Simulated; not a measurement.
In HSE06 (plane waves, PAW), CsI in the CsCl type structure (Pm-3m) relaxes to a = 4.637 Å. Cs has 8 nearest neighbours from 4.02 Å (cubic); I has 8 nearest neighbours from 4.02 Å (cubic).

The Kohn–Sham gap is 4.73 eV (indirect). The valence maximum lies at M and the conduction minimum at Γ. Gap from HSE06 with spin–orbit coupling: 4.48 eV (at the special points and the edges found without it).

An equation-of-state fit gives a bulk modulus of 10.5 GPa. Bader charges are Cs +0.82, I -0.82 e.

Measured, for comparison: gap (eV) 6.20 [temperature not stated; as given in arXiv:cond-mat/9809176] against 4.73 (4.48 with spin–orbit coupling). The calculation is for a static lattice.

Symmetry was held in the HSE06 relaxation. The hybrid was solved on a coarse mesh, the path and, where they were found, the r²SCAN edge points; its band edges are the extreme levels among these. Scalar-relativistic: spin–orbit coupling is off unless named, which matters more the heavier the elements.

Potentials: the later of the program's two PAW sets.
